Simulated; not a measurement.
Anti-La2O3-type Mg3Sb2 was calculated with PBEsol (plane waves, PAW).

Total energies, extrapolated to zero smearing (they compare only within this program, potentials and cutoff):

```json
[
 {"system": "anti-La2O3-type Mg3Sb2, relaxed", "energy (eV/atom)": "-3710.8477"},
 {"system": "hcp Mg", "energy (eV/atom)": "-1912.0521"},
 {"system": "rhombohedral A7 Sb", "energy (eV/atom)": "-6408.0860"}
]
```

Q: Work out the formation enthalpy per atom.

A: ΔH_f ≈ ΔE = -3710.8477 − [3 × (-1912.0521) + 2 × (-6408.0860)]/5 = -0.382 eV/atom (0 K, no vibrations). The reference value is -0.49 eV/atom (measured, 298 K, no zero-point or thermal correction, sources range from -0.622 to -0.490; as tabulated in Zhang et al. (2018), doi:10.1038/s41524-018-0065-z), a difference of +0.108 eV/atom.

Spin–orbit coupling, which matters for such heavy atoms, is left out.

The PAW data were made under PBE.
